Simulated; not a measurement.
According to PBE (plane waves, PAW), TiFe in the CsCl type structure (Pm-3m) relaxes to a = 2.954 Å. Its formation energy from the elements is -0.42 eV/atom, with no fitted shifts.

Electronic character: metallic (no gap).

Measured, for comparison: ΔH_f (eV/atom) -0.23 [room temperature; 298 K; as given in Amanda Wang, Ryan Kingsbury, Matthew McDermott et al., Scientific Reports (2021), doi:10.1038/s41598-021-94550-5] against -0.42. The calculation is for a static lattice.

The first step of the workflow began from a Materials Project structure, measured or hypothetical; the Crystallography Open Database files this formula in space group No. 221, but the cells were not matched. Whether it is the stable phase at ambient conditions was not checked. Symmetry was held in the PBE relaxation; whether a distortion lowers the energy is not shown. The run is not spin-polarised. The references are the lowest solids computed at this level, not always the standard phases.

Potentials: the later of the program's two PAW sets.
